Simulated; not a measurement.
**AlHO (singlet): one geometry, many settings at distance Al1–O2 = 1.544 Å**

Aim: run AlHO (singlet) at one geometry under a spread of methods and options, and see what each costs and gives.

Program: an electronic-structure code, Gaussian basis. Level of theory: the settings change from run to run. These are calculated values, not measurements.

41 further runs of the same task are left out: 24 for a known fault of the program, 12 that didn't finish, 5 set aside as unsound or not needed.

## 1. The system

The geometry derives from a PBE0/def2-TZVP stationary point (not a proven minimum). One bond is set to the value named and the two fragments are kept rigid.

3 atoms, charge 0, spin multiplicity 1.

Atoms are counted from 1 here; the program's logs count them from 0.

Bond lengths: Al1–O2 1.544 Å, O2–H3 0.950 Å. Angles: Al1–O2–H3 180.0°.

## 2. MP2 on RHF/6-31G

Input file in.yaml:

```yaml
crystal:
  periodic: [false, false, false]
  atoms:
    - {symbol: Al, position_ang: [0.000000, 0.000000, 1.346012]}
    - {symbol: O, position_ang: [0.000000, 0.000000, -0.197988]}
    - {symbol: H, position_ang: [0.000000, 0.000000, -1.148024]}
basis:
  gaussian: {orbitals: 6-31G}
magnetization: {spin_polarized: false}
correlation: {method: mp2, electrons: all}
scf: {lower_state_search: light}
```

Started as:

```console
dft run in.yaml --threads 1 --pin off --events-out ev --progress --plain --max-ram 2393MiB
```

Log:

```text
Functional definition: HF
  name "HF"
  cite "Fock, Z. Phys. 61, 126 (1930) doi:10.1007/BF01340294"
  parent pbe
  exchange = exact_x
  correlation = 0
248 factors; integrals over basis functions are off by at most 2.9e-4 eV
mean field evaluation 1: about -8632.7201 eV, gradient 3.7e1 eV
mean field evaluation 2: about -8632.7279 eV, gradient 3.7e1 eV
mean field evaluation 4: about -8635.3877 eV, gradient 1.3e0 eV
mean field evaluation 8: about -8635.3998 eV, gradient 5.9e-4 eV
mean field -8635.39984802 eV, -317.3450911303 hartree, gradient 1.8e-6 eV, S^2 0.000000; 0 other end points of the search recorded, 0 dependent functions left out
reference -8635.39984802 eV, -317.3450911303 hartree; 11, 11 occupied and 13, 13 virtual orbitals, 248 factors
second order -4.19514275 eV of doubles, -0.00000000 eV of singles
Total energy: -8639.59499076 eV, -317.4992597827 hartree
```

Run time: 0.12 s. Hardware: 1 thread of Arm Neoverse V1, shared host.

## 3. BCCD on UHF/STO-3G

Input file in.yaml:

```yaml
crystal:
  periodic: [false, false, false]
  atoms:
    - {symbol: Al, position_ang: [0.000000, 0.000000, 1.346012]}
    - {symbol: O, position_ang: [0.000000, 0.000000, -0.197988]}
    - {symbol: H, position_ang: [0.000000, 0.000000, -1.148024]}
basis:
  gaussian: {orbitals: STO-3G}
magnetization: {spin_polarized: true, initial_magnetization: 0}
correlation: {method: bccd, electrons: all}
accuracy: high
```

The command is unchanged.

Log, cut to the lines that bear on the results:

```text
Functional definition: HF
  name "HF"
  cite "Fock, Z. Phys. 61, 126 (1930) doi:10.1007/BF01340294"
  parent pbe
[...]
245 factors; integrals over basis functions are off by at most 3.2e-8 eV
[...]
mean field -8528.02179794 eV, -313.3990205735 hartree, gradient 4.6e-8 eV, S^2 0.000000; 0 other end points of the search recorded, 0 dependent functions left out
reference -8528.02179794 eV, -313.3990205735 hartree; 11, 11 occupied and 4, 4 virtual orbitals, 245 factors
second order -1.77434783 eV of doubles, -0.00000000 eV of singles
cycle   1  -1.95418147 eV  change   -1.8e-1 eV  update   8.2e-2
[...]
cycle  18  -2.17745987 eV  change   -1.1e-9 eV  update  7.1e-10
Total energy: -8530.19925781 eV, -313.4790407476 hartree
```

It took 0.48 s on 1 thread of Arm Neoverse V1, shared host.

From the report: ⟨S²⟩ of the determinant 0.000 (pure singlet: 0.00); correlation -2.1775 eV; largest double amplitude 0.11.

## 4. MRCISD+Q(relaxed)(8,5)/6-31G

Input file in.yaml:

```yaml
crystal:
  periodic: [false, false, false]
  atoms:
    - {symbol: Al, position_ang: [0.000000, 0.000000, 1.346012]}
    - {symbol: O, position_ang: [0.000000, 0.000000, -0.197988]}
    - {symbol: H, position_ang: [0.000000, 0.000000, -1.148024]}
basis:
  gaussian: {orbitals: 6-31G, fitting: {mean_field: def2-universal-jkfit}}
correlation: {method: fic_mrcisd_q_relaxed, electrons: outside_noble_gas, active_space: {window: {electrons: 8, orbitals: 5}, states: [{multiplicity: 1, weights: [1, 1]}]}}
```

The command is unchanged.

Log, cut to the lines that bear on the results:

```text
Functional definition: HF
  name "HF"
  cite "Fock, Z. Phys. 61, 126 (1930) doi:10.1007/BF01340294"
  parent pbe
[...]
223 factors; integrals over basis functions are off by at most 1.7e-2 eV
[...]
mean field -8635.39873836 eV, -317.3450503511 hartree, gradient 2.0e-6 eV, S^2 0.000000; 0 other end points of the search recorded, 0 dependent functions left out
reference -8635.39873836 eV, -317.3450503511 hartree; 11, 11 occupied and 13, 13 virtual orbitals, 223 factors
state -8635.47979254 eV, -317.3480290374 hartree
state -8629.92612579 eV, -317.1439355489 hartree
contracted CI cycle   1: correlation 0.00000000 eV, 0.0000000000 hartree, residual 1.88e1 eV
contracted CI cycle   2: correlation -3.75467525 eV, -0.1379817704 hartree, residual 3.73e0 eV
contracted CI cycle   3: correlation -3.99880029 eV, -0.1469532002 hartree, residual 1.49e0 eV
contracted CI cycle   4: correlation -4.03699769 eV, -0.1483569286 hartree, residual 4.65e-1 eV
[...]
contracted CI cycle   3: correlation -3.82032959 eV, -0.1403945229 hartree, residual 1.38e0 eV
contracted CI cycle   4: correlation -3.85104530 eV, -0.1415233045 hartree, residual 4.09e-1 eV
contracted CI cycle   5: correlation -3.85364719 eV, -0.1416189220 hartree, residual 1.47e-1 eV
contracted CI cycle   6: correlation -3.85400992 eV, -0.1416322522 hartree, residual 4.07e-2 eV
contracted CI cycle   7: correlation -3.85403998 eV, -0.1416333568 hartree, residual 1.37e-2 eV
contracted CI cycle   8: correlation -3.85404429 eV, -0.1416335152 hartree, residual 5.04e-3 eV
contracted CI cycle   9: correlation -3.85404485 eV, -0.1416335358 hartree, residual 2.10e-3 eV
contracted CI cycle  10: correlation -3.85404495 eV, -0.1416335396 hartree, residual 7.29e-4 eV
contracted CI cycle  11: correlation -3.85404496 eV, -0.1416335400 hartree, residual 2.76e-4 eV
state -8629.92612579 eV, -317.1439355489 hartree; corrected -8634.03314238 eV, -317.2948656244 hartree
WARN: 1 active orbitals are nearly empty or full. The corrections depend on them more than the energy does, and are more stable in an active space without them
Total energy: -8636.92058627 eV, -317.4009772305 hartree
```

It took 0.78 s on 1 thread of Arm Neoverse V1, shared host.

From the report: 13 determinants; active occupations (of the averaged states) 2.00, 2.00, 2.00, 1.49, 0.51. The report marks this result as in doubt.

## 5. MP2 on RHF/6-31G

Input file in.yaml:

```yaml
crystal:
  periodic: [false, false, false]
  atoms:
    - {symbol: Al, position_ang: [0.000000, 0.000000, 1.346012]}
    - {symbol: O, position_ang: [0.000000, 0.000000, -0.197988]}
    - {symbol: H, position_ang: [0.000000, 0.000000, -1.148024]}
basis:
  gaussian: {orbitals: 6-31G}
magnetization: {spin_polarized: false}
correlation: {method: mp2, electrons: outside_noble_gas}
```

Same command.

Log:

```text
Functional definition: HF
  name "HF"
  cite "Fock, Z. Phys. 61, 126 (1930) doi:10.1007/BF01340294"
  parent pbe
  exchange = exact_x
  correlation = 0
248 factors; integrals over basis functions are off by at most 2.9e-4 eV
mean field evaluation 1: about -8632.7201 eV, gradient 3.7e1 eV
mean field evaluation 2: about -8632.7279 eV, gradient 3.7e1 eV
mean field evaluation 4: about -8635.3877 eV, gradient 1.3e0 eV
mean field evaluation 8: about -8635.3998 eV, gradient 5.9e-4 eV
mean field -8635.39984802 eV, -317.3450911303 hartree, gradient 1.8e-6 eV, S^2 0.000000; 0 other end points of the search recorded, 0 dependent functions left out
6 core orbitals not correlated: weight in the atoms' cores, before any rotation towards them, 1.000 or more for the frozen orbitals, at most 0.000 for the correlated occupied ones
reference -8635.39984802 eV, -317.3450911303 hartree; 5, 5 occupied and 13, 13 virtual orbitals, 248 factors
second order -4.07404777 eV of doubles, -0.00000000 eV of singles
Total energy: -8639.47389578 eV, -317.4948096243 hartree
```

It took 0.12 s on 1 thread of Arm Neoverse V1, shared host.

## 6. NEVPT4(SD)(8,6)/6-31G

Changes to in.yaml since step 5:

```diff
@@ -8,3 +8,2 @@
   gaussian: {orbitals: 6-31G}
-magnetization: {spin_polarized: false}
-correlation: {method: mp2, electrons: outside_noble_gas}
+correlation: {method: fic_nevpt4_sd, electrons: outside_noble_gas, active_space: {window: {electrons: 8, orbitals: 6}}}
```

Same command.

Log, cut to the lines that bear on the results:

```text
Functional definition: HF
  name "HF"
  cite "Fock, Z. Phys. 61, 126 (1930) doi:10.1007/BF01340294"
  parent pbe
[...]
248 factors; integrals over basis functions are off by at most 2.9e-4 eV
[...]
mean field -8635.39984802 eV, -317.3450911303 hartree, gradient 1.8e-6 eV, S^2 0.000000; 0 other end points of the search recorded, 0 dependent functions left out
reference -8635.39984802 eV, -317.3450911303 hartree; 11, 11 occupied and 13, 13 virtual orbitals, 248 factors
state -8636.68864037 eV, -317.3924533756 hartree
state -8636.68864037 eV, -317.3924533756 hartree; corrected -8639.67175205 eV, -317.5020807080 hartree
state -8636.64852541 eV, -317.3909791784 hartree
state -8636.64852541 eV, -317.3909791784 hartree; corrected -8639.60290743 eV, -317.4995507149 hartree
state -8636.68864037 eV, -317.3924533756 hartree; corrected -8639.67175205 eV, -317.5020807080 hartree
[...]
Total energy: -8639.67175205 eV, -317.5020807080 hartree
```

Wall time 1.6 s (1 thread of Arm Neoverse V1, shared host).

From the report: 117 determinants; active occupations 2.00, 2.00, 1.98, 1.98, 0.02, 0.02.

## 7. MP2 on UHF/6-31G

Input file in.yaml:

```yaml
crystal:
  periodic: [false, false, false]
  atoms:
    - {symbol: Al, position_ang: [0.000000, 0.000000, 1.346012]}
    - {symbol: O, position_ang: [0.000000, 0.000000, -0.197988]}
    - {symbol: H, position_ang: [0.000000, 0.000000, -1.148024]}
basis:
  gaussian: {orbitals: 6-31G, point_charges: [{charge: -1.00, position_ang: [4.967, -0.612, -0.814]}]}
magnetization: {spin_polarized: true, initial_magnetization: 0}
correlation: {method: mp2, electrons: all}
output: {forces: true}
```

Launched as before.

Log, cut to the lines that bear on the results:

```text
Functional definition: HF
  name "HF"
  cite "Fock, Z. Phys. 61, 126 (1930) doi:10.1007/BF01340294"
  parent pbe
[...]
248 factors; integrals over basis functions are off by at most 2.9e-4 eV
[...]
mean field -8635.48890173 eV, -317.3483637940 hartree, gradient 2.0e-6 eV, S^2 0.000000; 4 other end points of the search recorded, 0 dependent functions left out
reference -8635.48890173 eV, -317.3483637940 hartree; 11, 11 occupied and 13, 13 virtual orbitals, 248 factors
second order -4.19096186 eV of doubles, -0.00000000 eV of singles
[...]
Total energy: -8639.67986359 eV, -317.5023788016 hartree
Atom 0 at     0.000000     0.000000     1.346012 Å, force     0.153372    -0.018898     6.902551 eV/Å
Atom 1 at     0.000000     0.000000    -0.197988 Å, force    -0.427666     0.052694    -6.570920 eV/Å
Atom 2 at     0.000000     0.000000    -1.148024 Å, force     0.315892    -0.038922    -0.324046 eV/Å
Dipole moment:     0.165623    -0.020407    -0.494564 e Å
```

Run time: 0.33 s. Hardware: 1 thread of Arm Neoverse V1, shared host.

From the report: ⟨S²⟩ of the determinant 0.000 (pure singlet: 0.00).

## 8. CASSCF(4,6)/6-31G*

Input file in.yaml:

```yaml
crystal:
  periodic: [false, false, false]
  atoms:
    - {symbol: Al, position_ang: [0.000000, 0.000000, 1.346012]}
    - {symbol: O, position_ang: [0.000000, 0.000000, -0.197988]}
    - {symbol: H, position_ang: [0.000000, 0.000000, -1.148024]}
basis:
  gaussian: {orbitals: "6-31G*"}
correlation: {active_space: {window: {electrons: 4, orbitals: 6}}}
scf: {lower_state_search: light}
output: {forces: true}
```

Launched as before.

Log, cut to the lines that bear on the results:

```text
Functional definition: HF
  name "HF"
  cite "Fock, Z. Phys. 61, 126 (1930) doi:10.1007/BF01340294"
  parent pbe
[...]
322 factors; integrals over basis functions are off by at most 8.8e-4 eV
[...]
mean field -8636.07948119 eV, -317.3700671887 hartree, gradient 3.6e-6 eV, S^2 0.000000; 0 other end points of the search recorded, 0 dependent functions left out
reference -8636.07948119 eV, -317.3700671887 hartree; 11, 11 occupied and 25, 25 virtual orbitals, 322 factors
state -8637.47337284 eV, -317.4212917622 hartree
[...]
Total energy: -8637.47337284 eV, -317.4212917622 hartree
Atom 0 at     0.000000     0.000000     1.346012 Å, force     0.000000    -0.000000     5.596454 eV/Å
Atom 1 at     0.000000     0.000000    -0.197988 Å, force    -0.000000    -0.000000    -5.516396 eV/Å
Atom 2 at     0.000000     0.000000    -1.148024 Å, force     0.000000    -0.000000    -0.080058 eV/Å
Dipole moment:    -0.000000     0.000000    -0.381036 e Å
```

It took 1.2 s on 1 thread of Arm Neoverse V1, shared host.

From the report: 225 determinants; active occupations 1.98, 1.89, 0.05, 0.05, 0.02, 0.01.

## 9. HF/6-31G

Input file in.yaml:

```yaml
crystal:
  periodic: [false, false, false]
  atoms:
    - {symbol: Al, position_ang: [0.000000, 0.000000, 1.346012]}
    - {symbol: O, position_ang: [0.000000, 0.000000, -0.197988]}
    - {symbol: H, position_ang: [0.000000, 0.000000, -1.148024]}
basis:
  gaussian: {orbitals: 6-31G}
magnetization: {spin_polarized: false}
hamiltonian: {xc: hf}
accuracy: high
output: {orbitals: {seedname: orbitals}}
```

The command is unchanged.

Log:

```text
Functional definition: HF
  name "HF"
  cite "Fock, Z. Phys. 61, 126 (1930) doi:10.1007/BF01340294"
  parent pbe
  exchange = exact_x
  correlation = 0
469 factors; integrals over basis functions are off by at most 3.1e-9 eV
mean field evaluation 1: about -8632.7195 eV, gradient 3.7e1 eV
mean field evaluation 2: about -8632.7279 eV, gradient 3.7e1 eV
mean field evaluation 4: about -8635.3879 eV, gradient 1.3e0 eV
mean field evaluation 8: about -8635.4000 eV, gradient 6.6e-4 eV
mean field -8635.39998096 eV, -317.3450960158 hartree, gradient 5.0e-8 eV, S^2 0.000000; 0 other end points of the search recorded, 0 dependent functions left out
reference -8635.39998096 eV, -317.3450960158 hartree; 11, 11 occupied and 13, 13 virtual orbitals, 469 factors
Total energy: -8635.39998096 eV, -317.3450960158 hartree
```

It took 0.24 s on 1 thread of Arm Neoverse V1, shared host.

## 10. CCSDT(Q)/B/6-31G

Changes to in.yaml since step 9:

```diff
@@ -9,4 +9,6 @@
 magnetization: {spin_polarized: false}
-hamiltonian: {xc: hf}
+hamiltonian: {xc: {name: PBE0}}
+correlation: {method: ccsdt_q_b, electrons: outside_noble_gas}
 accuracy: high
-output: {orbitals: {seedname: orbitals}}
+scf: {omitted_lower_state_checks: [cluster_reference]}
+output: {forces: true}
```

Launched as before.

Log, cut to the lines that bear on the results:

```text
Functional definition: PBE0
  name "PBE0"
  cite "Adamo & Barone, J. Chem. Phys. 110, 6158 (1999) doi:10.1063/1.478522"
  cite "Perdew, Burke & Ernzerhof, Phys. Rev. Lett. 77, 3865 (1996) doi:10.1103/PhysRevLett.77.3865"
  parent pbe
[...]
469 factors; integrals over basis functions are off by at most 3.1e-9 eV
[...]
mean field -8654.04034353 eV, -318.0301167055 hartree, gradient 3.8e-8 eV, S^2 0.000000; 0 other end points of the search recorded, 0 dependent functions left out
6 core orbitals not correlated: weight in the atoms' cores, before any rotation towards them, 1.000 or more for the frozen orbitals, at most 0.000 for the correlated occupied ones
reference -8635.18841855 eV, -317.3373212409 hartree; 5, 5 occupied and 13, 13 virtual orbitals, 469 factors
second order -4.31864553 eV of doubles, -0.13094400 eV of singles
cycle   1  -4.29333924 eV  change    1.5e-1 eV  update   9.4e-2
[...]
cycle  22  -4.64356278 eV  change   4.5e-10 eV  update  5.3e-10
perturbative correction -0.01932005 eV, -0.0007099987 hartree
[...]
Total energy: -8639.85130138 eV, -317.5086790243 hartree
Atom 0 at     0.000000     0.000000     1.346012 Å, force    -0.000000     0.000000     7.082277 eV/Å
Atom 1 at     0.000000     0.000000    -0.197988 Å, force    -0.000000     0.000000    -6.690800 eV/Å
Atom 2 at     0.000000     0.000000    -1.148024 Å, force    -0.000000    -0.000000    -0.391477 eV/Å
Dipole moment:     0.000000    -0.000000    -0.377411 e Å
Checks for a lower state left out: cluster_reference
```

Run time: 8 s. Hardware: 1 thread of Arm Neoverse V1, shared host.

From the report: correlation -4.6629 eV; T1 0.009; largest double amplitude 0.10. The orbitals are Kohn-Sham ones, so correlation energy and T1 don't compare with those on Hartree-Fock orbitals.

## 11. All runs side by side

Where basis and cores are those of an earlier FCI/6-31G run (-8639.8862 eV), and the state is the same kind, the miss against it is given. † marks a result that the program doubts.

| level | correlated | functions | energy (eV) | from FCI (meV) | time |
| --- | --- | --- | --- | --- | --- |
| MP2 on RHF/6-31G | all | 24 | -8639.5950 |  | 0.12 s |
| BCCD on UHF/STO-3G | all | 15 | -8530.1993 |  | 0.48 s |
| MRCISD+Q(relaxed)(8,5)/6-31G (mean of several states) † | outside noble gas | 24 | -8636.9206 |  | 0.78 s |
| MP2 on RHF/6-31G | outside noble gas | 24 | -8639.4739 | 412.3 | 0.12 s |
| NEVPT4(SD)(8,6)/6-31G | outside noble gas | 24 | -8639.6718 | 214.5 | 1.6 s |
| MP2 on UHF/6-31G (beside a point charge) | all | 24 | -8639.6799 |  | 0.33 s |
| CASSCF(4,6)/6-31G* |  | 36 | -8637.4734 |  | 1.2 s |
| HF/6-31G |  | 24 | -8635.4000 | 4486.2 | 0.24 s |
| CCSDT(Q)/B/6-31G (on PBE0 orbitals) | outside noble gas | 24 | -8639.8513 | 34.9 | 8 s |

## 12. Outcome

| quantity | value |
| --- | --- |
| runs | 9 |
| quickest | MP2 on RHF/6-31G, 0.12 s |
| slowest | CCSDT(Q)/B/6-31G (on PBE0 orbitals), 8 s |

**Reading.** Total energies in different bases, with other cores or another treatment of relativity can't be set against each other. CCSDT(Q)/B/6-31G (on PBE0 orbitals) took 67 times as long as MP2 on RHF/6-31G; the jobs differ in more than the method. Among the correlated runs with a miss given, it spans +35 to +412 meV. Hartree-Fock, CASSCF and CASCI lack dynamic correlation by design. Cores frozen from Kohn-Sham orbitals shift the total energy.
